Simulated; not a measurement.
**AlCF (triplet): wB97M-V, B2PLYP, RPA-PBE over vertical spin and charge gaps and displaced geometries, cc-pVDZ**

Aim: run AlCF (triplet) with these functionals over vertical spin and charge gaps and displaced geometries, and hold them against the top wave-function level at the same points.

The runs use an electronic-structure code, Gaussian basis; cc-pVDZ, all electrons in the functionals, frozen cores in the correlation of double hybrids and RPA.

The runs, in order: wB97M-V, B2PLYP, RPA-PBE, at charge 0, triplet; charge 0, singlet; charge 0, quintet; charge 1, doublet; charge 1, quartet; displaced geometry v1; displaced geometry v2.

37 further runs of the same task are left out: 10 for a known fault of the program, 9 that didn't finish, 18 set aside as unsound or not needed.

**1. The geometry**

The geometry is a PBE0/def2-TZVP stationary point (not a proven minimum).

3 atoms, charge 0, spin multiplicity 3.

Atoms are counted from 1 here; the program's logs count them from 0.

Bond lengths: C1–Al2 1.940 Å, Al2–F3 1.645 Å. Angles: C1–Al2–F3 180.0°.

No dispersion term is added; wB97M-V holds VV10 nonlocal correlation.

The geometry shown and the zero of energy belong to the point charge 0, triplet. The yardstick, RCCSDT(Q), and other wave-function levels (R restricted, U unrestricted, valence and pair active spaces) come from earlier runs.

**2. wB97M-V, charge 0, triplet**

File in.yaml:

```yaml
crystal:
  periodic: [false, false, false]
  atoms:
    - {symbol: C, position_ang: [0.000000, 0.000000, 1.841767]}
    - {symbol: Al, position_ang: [0.000000, 0.000000, -0.098433]}
    - {symbol: F, position_ang: [0.000000, 0.000000, -1.743333]}
basis:
  gaussian: {orbitals: cc-pVDZ}
magnetization: {spin_polarized: true, initial_magnetization: 2}
hamiltonian: {xc: {name: wB97M-V}}
output: {orbitals: {seedname: orbitals}}
```

Started as:

```sh
$ dft run in.yaml --threads 1 --pin off --events-out ev --progress --plain --max-ram 2393MiB
```

What it wrote, cut to the lines that bear on the results:

```text
Functional definition: wB97M-V
  name "wB97M-V"
  cite "Mardirossian & Head-Gordon, J. Chem. Phys. 144, 214110 (2016) doi:10.1063/1.4952647"
  cite "Becke, J. Chem. Phys. 107, 8554 (1997) doi:10.1063/1.475007"
  cite "Vydrov & Van Voorhis, J. Chem. Phys. 133, 244103 (2010) doi:10.1063/1.3521275"
  # Of w^i u^j: cxij and so on, Table III.
[...]
  gx(w, u) = 1 - cx + cx01*u + cx10*w
  gss(w, u) = css00 + css04*u^4 + css10*w + css20*w^2 + css43*w^4*u^3
  gos(w, u) = cos00 + cos10*w + (cos20 + cos21*u)*w^2 + (cos60 + cos61*u)*w^6
[...]
      + integral(e_c_pw_mod_opposite_spin*gos(b97_w_opposite, b97_u_opposite)) + vv10(b, c)
442 factors; integrals over basis functions are off by at most 6.9e-4 eV
127 factors; integrals over basis functions are off by at most 2.1e-5 eV
[...]
mean field -10345.57774832 eV, -380.1929697662 hartree, gradient 2.9e-5 eV, S^2 2.036360; 0 other end points of the search recorded, 0 dependent functions left out
reference -10345.57778802 eV, -380.1929712253 hartree; 15, 13 occupied and 31, 33 virtual orbitals, 442 factors
Total energy: -10345.57778802 eV, -380.1929712253 hartree
```

Run time: 7 s. Hardware: 1 thread of Arm Neoverse V2, shared host.

From the report: ⟨S²⟩ of the determinant 2.036 (pure triplet: 2.00).

**3. wB97M-V, charge 0, singlet**

Edit in.yaml of step 2 so:

```diff
@@ -8,4 +8,4 @@
   gaussian: {orbitals: cc-pVDZ}
-magnetization: {spin_polarized: true, initial_magnetization: 2}
+magnetization: {spin_polarized: true, initial_magnetization: 0}
 hamiltonian: {xc: {name: wB97M-V}}
-output: {orbitals: {seedname: orbitals}}
+output: {forces: true, orbitals: {seedname: orbitals}}
```

Launched as before.

What it wrote, cut to the lines that bear on the results:

```text
Functional definition: wB97M-V
  name "wB97M-V"
  cite "Mardirossian & Head-Gordon, J. Chem. Phys. 144, 214110 (2016) doi:10.1063/1.4952647"
  cite "Becke, J. Chem. Phys. 107, 8554 (1997) doi:10.1063/1.475007"
  cite "Vydrov & Van Voorhis, J. Chem. Phys. 133, 244103 (2010) doi:10.1063/1.3521275"
  # Of w^i u^j: cxij and so on, Table III.
[...]
  gx(w, u) = 1 - cx + cx01*u + cx10*w
  gss(w, u) = css00 + css04*u^4 + css10*w + css20*w^2 + css43*w^4*u^3
  gos(w, u) = cos00 + cos10*w + (cos20 + cos21*u)*w^2 + (cos60 + cos61*u)*w^6
[...]
      + integral(e_c_pw_mod_opposite_spin*gos(b97_w_opposite, b97_u_opposite)) + vv10(b, c)
442 factors; integrals over basis functions are off by at most 6.9e-4 eV
127 factors; integrals over basis functions are off by at most 2.1e-5 eV
[...]
mean field -10345.03724110 eV, -380.1731064922 hartree, gradient 2.2e-5 eV, S^2 1.001188; 5 other end points of the search recorded, 0 dependent functions left out
[...]
reference -10345.03728088 eV, -380.1731079541 hartree; 14, 14 occupied and 32, 32 virtual orbitals, 442 factors
Total energy: -10345.03728088 eV, -380.1731079541 hartree
Atom 0 at     0.000000     0.000000     1.841767 Å, force    -0.000000    -0.000000     0.093433 eV/Å
Atom 1 at     0.000000     0.000000    -0.098433 Å, force    -0.000000    -0.000000     1.231700 eV/Å
Atom 2 at     0.000000     0.000000    -1.743333 Å, force     0.000000    -0.000000    -1.325133 eV/Å
Dipole moment:     0.000000    -0.000000    -0.341343 e Å
```

Run time: 20 s. Hardware: 1 thread of Arm Neoverse V2, shared host.

From the report: ⟨S²⟩ of the determinant 1.001 (pure singlet: 0.00). The determinant is far from a pure spin state, so its energy mixes those of several spin states (harmless only where they are near-degenerate, as at dissociation).

From charge 0, triplet: +0.541 eV.

**4. wB97M-V, charge 0, quintet**

Edit in.yaml of step 3 so:

```diff
@@ -8,4 +8,4 @@
   gaussian: {orbitals: cc-pVDZ}
-magnetization: {spin_polarized: true, initial_magnetization: 0}
+magnetization: {spin_polarized: true, initial_magnetization: 4}
 hamiltonian: {xc: {name: wB97M-V}}
-output: {forces: true, orbitals: {seedname: orbitals}}
+output: {orbitals: {seedname: orbitals}}
```

The command is unchanged.

What it wrote, cut to the lines that bear on the results:

```text
Functional definition: wB97M-V
  name "wB97M-V"
  cite "Mardirossian & Head-Gordon, J. Chem. Phys. 144, 214110 (2016) doi:10.1063/1.4952647"
  cite "Becke, J. Chem. Phys. 107, 8554 (1997) doi:10.1063/1.475007"
  cite "Vydrov & Van Voorhis, J. Chem. Phys. 133, 244103 (2010) doi:10.1063/1.3521275"
  # Of w^i u^j: cxij and so on, Table III.
[...]
  gx(w, u) = 1 - cx + cx01*u + cx10*w
  gss(w, u) = css00 + css04*u^4 + css10*w + css20*w^2 + css43*w^4*u^3
  gos(w, u) = cos00 + cos10*w + (cos20 + cos21*u)*w^2 + (cos60 + cos61*u)*w^6
[...]
      + integral(e_c_pw_mod_opposite_spin*gos(b97_w_opposite, b97_u_opposite)) + vv10(b, c)
442 factors; integrals over basis functions are off by at most 6.9e-4 eV
127 factors; integrals over basis functions are off by at most 2.1e-5 eV
[...]
mean field -10343.49899694 eV, -380.1165770621 hartree, gradient 2.9e-5 eV, S^2 6.002288; 0 other end points of the search recorded, 0 dependent functions left out
reference -10343.49903431 eV, -380.1165784353 hartree; 16, 12 occupied and 30, 34 virtual orbitals, 442 factors
Total energy: -10343.49903431 eV, -380.1165784353 hartree
```

Wall time 6 s (1 thread of Arm Neoverse V2, shared host).

From the report: ⟨S²⟩ of the determinant 6.002 (pure quintet: 6.00).

From charge 0, triplet: +2.079 eV.

**5. wB97M-V, charge 1, doublet**

Edit in.yaml of step 4 so:

```diff
@@ -8,3 +8,4 @@
   gaussian: {orbitals: cc-pVDZ}
-magnetization: {spin_polarized: true, initial_magnetization: 4}
+total_charge: 1
+magnetization: {spin_polarized: true, initial_magnetization: 1}
 hamiltonian: {xc: {name: wB97M-V}}
```

Same command.

What it wrote, cut to the lines that bear on the results:

```text
Functional definition: wB97M-V
  name "wB97M-V"
  cite "Mardirossian & Head-Gordon, J. Chem. Phys. 144, 214110 (2016) doi:10.1063/1.4952647"
  cite "Becke, J. Chem. Phys. 107, 8554 (1997) doi:10.1063/1.475007"
  cite "Vydrov & Van Voorhis, J. Chem. Phys. 133, 244103 (2010) doi:10.1063/1.3521275"
  # Of w^i u^j: cxij and so on, Table III.
[...]
  gx(w, u) = 1 - cx + cx01*u + cx10*w
  gss(w, u) = css00 + css04*u^4 + css10*w + css20*w^2 + css43*w^4*u^3
  gos(w, u) = cos00 + cos10*w + (cos20 + cos21*u)*w^2 + (cos60 + cos61*u)*w^6
[...]
      + integral(e_c_pw_mod_opposite_spin*gos(b97_w_opposite, b97_u_opposite)) + vv10(b, c)
442 factors; integrals over basis functions are off by at most 6.9e-4 eV
127 factors; integrals over basis functions are off by at most 2.1e-5 eV
[...]
mean field -10336.39285426 eV, -379.8554311354 hartree, gradient 9.2e-6 eV, S^2 0.833463; 4 other end points of the search recorded, 0 dependent functions left out
reference -10336.39289644 eV, -379.8554326855 hartree; 14, 13 occupied and 32, 33 virtual orbitals, 442 factors
Total energy: -10336.39289644 eV, -379.8554326855 hartree
```

Wall time 22 s (1 thread of Arm Neoverse V2, shared host).

From the report: ⟨S²⟩ of the determinant 0.833 (pure doublet: 0.75).

From charge 0, triplet: +9.185 eV.

**6. wB97M-V, charge 1, quartet**

Edit in.yaml of step 5 so:

```diff
@@ -9,4 +9,4 @@
 total_charge: 1
-magnetization: {spin_polarized: true, initial_magnetization: 1}
+magnetization: {spin_polarized: true, initial_magnetization: 3}
 hamiltonian: {xc: {name: wB97M-V}}
-output: {orbitals: {seedname: orbitals}}
+output: {forces: true, orbitals: {seedname: orbitals}}
```

Launched as before.

What it wrote, cut to the lines that bear on the results:

```text
Functional definition: wB97M-V
  name "wB97M-V"
  cite "Mardirossian & Head-Gordon, J. Chem. Phys. 144, 214110 (2016) doi:10.1063/1.4952647"
  cite "Becke, J. Chem. Phys. 107, 8554 (1997) doi:10.1063/1.475007"
  cite "Vydrov & Van Voorhis, J. Chem. Phys. 133, 244103 (2010) doi:10.1063/1.3521275"
  # Of w^i u^j: cxij and so on, Table III.
[...]
  gx(w, u) = 1 - cx + cx01*u + cx10*w
  gss(w, u) = css00 + css04*u^4 + css10*w + css20*w^2 + css43*w^4*u^3
  gos(w, u) = cos00 + cos10*w + (cos20 + cos21*u)*w^2 + (cos60 + cos61*u)*w^6
[...]
      + integral(e_c_pw_mod_opposite_spin*gos(b97_w_opposite, b97_u_opposite)) + vv10(b, c)
442 factors; integrals over basis functions are off by at most 6.9e-4 eV
127 factors; integrals over basis functions are off by at most 2.1e-5 eV
[...]
mean field -10336.60259296 eV, -379.8631388905 hartree, gradient 2.7e-5 eV, S^2 3.751389; 0 other end points of the search recorded, 0 dependent functions left out
[...]
reference -10336.60263448 eV, -379.8631404161 hartree; 15, 12 occupied and 31, 34 virtual orbitals, 442 factors
Total energy: -10336.60263448 eV, -379.8631404161 hartree
Atom 0 at     0.000000     0.000000     1.841767 Å, force    -0.000000    -0.000000    -1.454463 eV/Å
Atom 1 at     0.000000     0.000000    -0.098433 Å, force    -0.000000    -0.000000     1.511920 eV/Å
Atom 2 at     0.000000     0.000000    -1.743333 Å, force    -0.000000    -0.000000    -0.057457 eV/Å
Dipole moment:     0.000000    -0.000000     0.594149 e Å
```

Run time: 6.5 s. Hardware: 1 thread of Arm Neoverse V2, shared host.

From the report: ⟨S²⟩ of the determinant 3.751 (pure quartet: 3.75).

From charge 0, triplet: +8.975 eV.

**7. wB97M-V, displaced geometry v1**

File in.yaml:

```yaml
crystal:
  periodic: [false, false, false]
  atoms:
    - {symbol: C, position_ang: [-0.015433, -0.009008, 1.863406]}
    - {symbol: Al, position_ang: [-0.016266, -0.025151, -0.087947]}
    - {symbol: F, position_ang: [0.031698, 0.034159, -1.775460]}
basis:
  gaussian: {orbitals: cc-pVDZ}
magnetization: {spin_polarized: true, initial_magnetization: 2}
hamiltonian: {xc: {name: wB97M-V}}
output: {orbitals: {seedname: orbitals}}
```

The command is unchanged.

What it wrote, cut to the lines that bear on the results:

```text
Functional definition: wB97M-V
  name "wB97M-V"
  cite "Mardirossian & Head-Gordon, J. Chem. Phys. 144, 214110 (2016) doi:10.1063/1.4952647"
  cite "Becke, J. Chem. Phys. 107, 8554 (1997) doi:10.1063/1.475007"
  cite "Vydrov & Van Voorhis, J. Chem. Phys. 133, 244103 (2010) doi:10.1063/1.3521275"
  # Of w^i u^j: cxij and so on, Table III.
[...]
  gx(w, u) = 1 - cx + cx01*u + cx10*w
  gss(w, u) = css00 + css04*u^4 + css10*w + css20*w^2 + css43*w^4*u^3
  gos(w, u) = cos00 + cos10*w + (cos20 + cos21*u)*w^2 + (cos60 + cos61*u)*w^6
[...]
      + integral(e_c_pw_mod_opposite_spin*gos(b97_w_opposite, b97_u_opposite)) + vv10(b, c)
442 factors; integrals over basis functions are off by at most 7.2e-4 eV
127 factors; integrals over basis functions are off by at most 2.2e-5 eV
[...]
mean field -10345.60792248 eV, -380.1940786461 hartree, gradient 7.1e-5 eV, S^2 2.040265; 0 other end points of the search recorded, 0 dependent functions left out
reference -10345.60796220 eV, -380.1940801061 hartree; 15, 13 occupied and 31, 33 virtual orbitals, 442 factors
Total energy: -10345.60796220 eV, -380.1940801061 hartree
```

It took 7 s on 1 thread of Arm Neoverse V2, shared host.

From the report: ⟨S²⟩ of the determinant 2.040 (pure triplet: 2.00).

From charge 0, triplet: -0.030 eV.

**8. wB97M-V, displaced geometry v2**

File in.yaml:

```yaml
crystal:
  periodic: [false, false, false]
  atoms:
    - {symbol: C, position_ang: [0.084376, 0.005225, 1.836764]}
    - {symbol: Al, position_ang: [-0.080498, 0.013599, -0.091842]}
    - {symbol: F, position_ang: [-0.003878, -0.018825, -1.744922]}
basis:
  gaussian: {orbitals: cc-pVDZ}
magnetization: {spin_polarized: true, initial_magnetization: 2}
hamiltonian: {xc: {name: wB97M-V}}
output: {orbitals: {seedname: orbitals}}
```

Launched as before.

What it wrote, cut to the lines that bear on the results:

```text
Functional definition: wB97M-V
  name "wB97M-V"
  cite "Mardirossian & Head-Gordon, J. Chem. Phys. 144, 214110 (2016) doi:10.1063/1.4952647"
  cite "Becke, J. Chem. Phys. 107, 8554 (1997) doi:10.1063/1.475007"
  cite "Vydrov & Van Voorhis, J. Chem. Phys. 133, 244103 (2010) doi:10.1063/1.3521275"
  # Of w^i u^j: cxij and so on, Table III.
[...]
  gx(w, u) = 1 - cx + cx01*u + cx10*w
  gss(w, u) = css00 + css04*u^4 + css10*w + css20*w^2 + css43*w^4*u^3
  gos(w, u) = cos00 + cos10*w + (cos20 + cos21*u)*w^2 + (cos60 + cos61*u)*w^6
[...]
      + integral(e_c_pw_mod_opposite_spin*gos(b97_w_opposite, b97_u_opposite)) + vv10(b, c)
442 factors; integrals over basis functions are off by at most 6.7e-4 eV
127 factors; integrals over basis functions are off by at most 2.1e-5 eV
[...]
mean field -10345.58531861 eV, -380.1932479695 hartree, gradient 3.7e-5 eV, S^2 2.038773; 0 other end points of the search recorded, 0 dependent functions left out
reference -10345.58535821 eV, -380.1932494245 hartree; 15, 13 occupied and 31, 33 virtual orbitals, 442 factors
Total energy: -10345.58535821 eV, -380.1932494245 hartree
```

Wall time 7.5 s (1 thread of Arm Neoverse V2, shared host).

From the report: ⟨S²⟩ of the determinant 2.039 (pure triplet: 2.00).

From charge 0, triplet: -0.008 eV.

**9. B2PLYP, charge 0, triplet**

File in.yaml:

```yaml
crystal:
  periodic: [false, false, false]
  atoms:
    - {symbol: C, position_ang: [0.000000, 0.000000, 1.841767]}
    - {symbol: Al, position_ang: [0.000000, 0.000000, -0.098433]}
    - {symbol: F, position_ang: [0.000000, 0.000000, -1.743333]}
basis:
  gaussian: {orbitals: cc-pVDZ}
magnetization: {spin_polarized: true, initial_magnetization: 2}
hamiltonian: {xc: {name: B2PLYP}}
correlation: {electrons: outside_noble_gas}
```

Launched as before.

What it wrote, cut to the lines that bear on the results:

```text
Functional definition: B2PLYP
  name "B2PLYP"
  cite "Grimme, J. Chem. Phys. 124, 034108 (2006) doi:10.1063/1.2148954"
  cite "Becke, Phys. Rev. A 38, 3098 (1988) doi:10.1103/PhysRevA.38.3098"
  cite "Lee, Yang & Parr, Phys. Rev. B 37, 785 (1988) doi:10.1103/PhysRevB.37.785"
[...]
442 factors; integrals over basis functions are off by at most 6.9e-4 eV
[...]
mean field -10337.72452347 eV, -379.9043690760 hartree, gradient 4.3e-6 eV, S^2 2.023326; 2 other end points of the search recorded, 0 dependent functions left out
7 core orbitals not correlated: weight in the atoms' cores, before any rotation towards them, 1.000 or more for the frozen orbitals, at most 0.000 for the correlated occupied ones
reference -10337.72464953 eV, -379.9043737088 hartree; 8, 6 occupied and 31, 33 virtual orbitals, 442 factors
second order -11.12743646 eV of doubles, -0.00000000 eV of singles
Total energy: -10340.72905738 eV, -380.0147836607 hartree
```

Run time: 2.7 s. Hardware: 1 thread of Arm Neoverse V2, shared host.

From the report: ⟨S²⟩ of the determinant 2.023 (pure triplet: 2.00).

**10. B2PLYP, charge 0, singlet**

Edit in.yaml of step 9 so:

```diff
@@ -8,3 +8,3 @@
   gaussian: {orbitals: cc-pVDZ}
-magnetization: {spin_polarized: true, initial_magnetization: 2}
+magnetization: {spin_polarized: true, initial_magnetization: 0}
 hamiltonian: {xc: {name: B2PLYP}}
```

The command is unchanged.

What it wrote, cut to the lines that bear on the results:

```text
Functional definition: B2PLYP
  name "B2PLYP"
  cite "Grimme, J. Chem. Phys. 124, 034108 (2006) doi:10.1063/1.2148954"
  cite "Becke, Phys. Rev. A 38, 3098 (1988) doi:10.1103/PhysRevA.38.3098"
  cite "Lee, Yang & Parr, Phys. Rev. B 37, 785 (1988) doi:10.1103/PhysRevB.37.785"
[...]
442 factors; integrals over basis functions are off by at most 6.9e-4 eV
[...]
mean field -10337.36084605 eV, -379.8910041775 hartree, gradient 1.4e-6 eV, S^2 1.005564; 7 other end points of the search recorded, 0 dependent functions left out
7 core orbitals not correlated: weight in the atoms' cores, before any rotation towards them, 1.000 or more for the frozen orbitals, at most 0.000 for the correlated occupied ones
reference -10337.36097238 eV, -379.8910088200 hartree; 7, 7 occupied and 32, 32 virtual orbitals, 442 factors
second order -11.20005966 eV of doubles, -0.00000000 eV of singles
Total energy: -10340.38498849 eV, -380.0021393623 hartree
```

Run time: 6.5 s. Hardware: 1 thread of Arm Neoverse V2, shared host.

From the report: ⟨S²⟩ of the determinant 1.006 (pure singlet: 0.00). The determinant is far from a pure spin state, so its energy mixes those of several spin states (harmless only where they are near-degenerate, as at dissociation).

From charge 0, triplet: +0.344 eV.

**11. B2PLYP, charge 0, quintet**

Edit in.yaml of step 10 so:

```diff
@@ -8,3 +8,3 @@
   gaussian: {orbitals: cc-pVDZ}
-magnetization: {spin_polarized: true, initial_magnetization: 0}
+magnetization: {spin_polarized: true, initial_magnetization: 4}
 hamiltonian: {xc: {name: B2PLYP}}
```

Launched as before.

What it wrote, cut to the lines that bear on the results:

```text
Functional definition: B2PLYP
  name "B2PLYP"
  cite "Grimme, J. Chem. Phys. 124, 034108 (2006) doi:10.1063/1.2148954"
  cite "Becke, Phys. Rev. A 38, 3098 (1988) doi:10.1103/PhysRevA.38.3098"
  cite "Lee, Yang & Parr, Phys. Rev. B 37, 785 (1988) doi:10.1103/PhysRevB.37.785"
[...]
442 factors; integrals over basis functions are off by at most 6.9e-4 eV
[...]
mean field -10335.99283876 eV, -379.8407308368 hartree, gradient 6.6e-6 eV, S^2 6.004602; 0 other end points of the search recorded, 0 dependent functions left out
7 core orbitals not correlated: weight in the atoms' cores, before any rotation towards them, 1.000 or more for the frozen orbitals, at most 0.000 for the correlated occupied ones
reference -10335.99296744 eV, -379.8407355657 hartree; 9, 5 occupied and 30, 34 virtual orbitals, 442 factors
second order -9.77229001 eV of doubles, -0.00000000 eV of singles
Total energy: -10338.63148574 eV, -379.9376993249 hartree
```

It took 1.5 s on 1 thread of Arm Neoverse V2, shared host.

From the report: ⟨S²⟩ of the determinant 6.005 (pure quintet: 6.00).

From charge 0, triplet: +2.098 eV.

**12. B2PLYP, charge 1, doublet**

Edit in.yaml of step 11 so:

```diff
@@ -8,3 +8,4 @@
   gaussian: {orbitals: cc-pVDZ}
-magnetization: {spin_polarized: true, initial_magnetization: 4}
+total_charge: 1
+magnetization: {spin_polarized: true, initial_magnetization: 1}
 hamiltonian: {xc: {name: B2PLYP}}
```

The command is unchanged.

What it wrote, cut to the lines that bear on the results:

```text
Functional definition: B2PLYP
  name "B2PLYP"
  cite "Grimme, J. Chem. Phys. 124, 034108 (2006) doi:10.1063/1.2148954"
  cite "Becke, Phys. Rev. A 38, 3098 (1988) doi:10.1103/PhysRevA.38.3098"
  cite "Lee, Yang & Parr, Phys. Rev. B 37, 785 (1988) doi:10.1103/PhysRevB.37.785"
[...]
442 factors; integrals over basis functions are off by at most 6.9e-4 eV
[...]
mean field -10328.98480555 eV, -379.5831903666 hartree, gradient 3.1e-6 eV, S^2 1.350767; 7 other end points of the search recorded, 0 dependent functions left out
7 core orbitals not correlated: weight in the atoms' cores, before any rotation towards them, 1.000 or more for the frozen orbitals, at most 0.000 for the correlated occupied ones
reference -10328.98493213 eV, -379.5831950183 hartree; 7, 6 occupied and 32, 33 virtual orbitals, 442 factors
second order -9.77170840 eV of doubles, -0.00000000 eV of singles
Total energy: -10331.62329340 eV, -379.6801530065 hartree
```

Wall time 6.5 s (1 thread of Arm Neoverse V2, shared host).

From the report: ⟨S²⟩ of the determinant 1.351 (pure doublet: 0.75). The determinant is far from a pure spin state, so its energy mixes those of several spin states (harmless only where they are near-degenerate, as at dissociation).

From charge 0, triplet: +9.106 eV.

**13. B2PLYP, charge 1, quartet**

Edit in.yaml of step 12 so:

```diff
@@ -9,3 +9,3 @@
 total_charge: 1
-magnetization: {spin_polarized: true, initial_magnetization: 1}
+magnetization: {spin_polarized: true, initial_magnetization: 3}
 hamiltonian: {xc: {name: B2PLYP}}
```

Same command.

What it wrote, cut to the lines that bear on the results:

```text
Functional definition: B2PLYP
  name "B2PLYP"
  cite "Grimme, J. Chem. Phys. 124, 034108 (2006) doi:10.1063/1.2148954"
  cite "Becke, Phys. Rev. A 38, 3098 (1988) doi:10.1103/PhysRevA.38.3098"
  cite "Lee, Yang & Parr, Phys. Rev. B 37, 785 (1988) doi:10.1103/PhysRevB.37.785"
[...]
442 factors; integrals over basis functions are off by at most 6.9e-4 eV
[...]
mean field -10329.26341500 eV, -379.5934290751 hartree, gradient 4.7e-6 eV, S^2 3.752041; 2 other end points of the search recorded, 0 dependent functions left out
7 core orbitals not correlated: weight in the atoms' cores, before any rotation towards them, 1.000 or more for the frozen orbitals, at most 0.000 for the correlated occupied ones
reference -10329.26354169 eV, -379.5934337309 hartree; 8, 5 occupied and 31, 34 virtual orbitals, 442 factors
second order -9.59104800 eV of doubles, -0.00000000 eV of singles
Total energy: -10331.85312465 eV, -379.6885991493 hartree
```

It took 2.5 s on 1 thread of Arm Neoverse V2, shared host.

From the report: ⟨S²⟩ of the determinant 3.752 (pure quartet: 3.75).

From charge 0, triplet: +8.876 eV.

(Part 1 of 2 ends here.)
